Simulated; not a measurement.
CoP in space group Pnma (No. 62; Co on 4c, P on 4c), r²SCAN (plane waves, PAW), all energies at zero smearing, with the estimated change up to a 700 eV cutoff added, with one set of potentials and settings (totals compare only within such a set). Cell of 8 atoms (4 Co, 4 P): -23566.894 eV.

```json
[
 {"element": "Co", "reference phase": "Fm-3m, 1 atoms in the cell, spin-polarised", "E (eV/atom)": "-5131.5584"},
 {"element": "P", "reference phase": "Cmce, 4 atoms in the cell", "E (eV/atom)": "-759.1646"}
]
```

Formation energy per atom, worked out: (-23566.894 − 4×(-5131.5584) − 4×(-759.1646))/8 = -0.500 eV/atom (-48 kJ per mol of atoms), at 0 K, without zero-point energy or fitted corrections.

Measured, for comparison: ΔH_f (eV/atom) -0.65 [room temperature; 298 K; as given in Amanda Wang, Ryan Kingsbury, Matthew McDermott et al., Scientific Reports (2021), doi:10.1038/s41598-021-94550-5] against -0.50. The calculation is for a static lattice.

The first step of the workflow began from a Materials Project structure, measured or hypothetical; the Crystallography Open Database files this formula in space group No. 62, but the cells were not matched. Whether it is the stable phase at ambient conditions was not checked. The cell was relaxed with r²SCAN under the symmetry of its start; its stability against distortions is not shown here. The run is not spin-polarised. The references are the lowest solids computed at this level, not always the standard phases.

Potentials: the later of the program's two PAW sets.
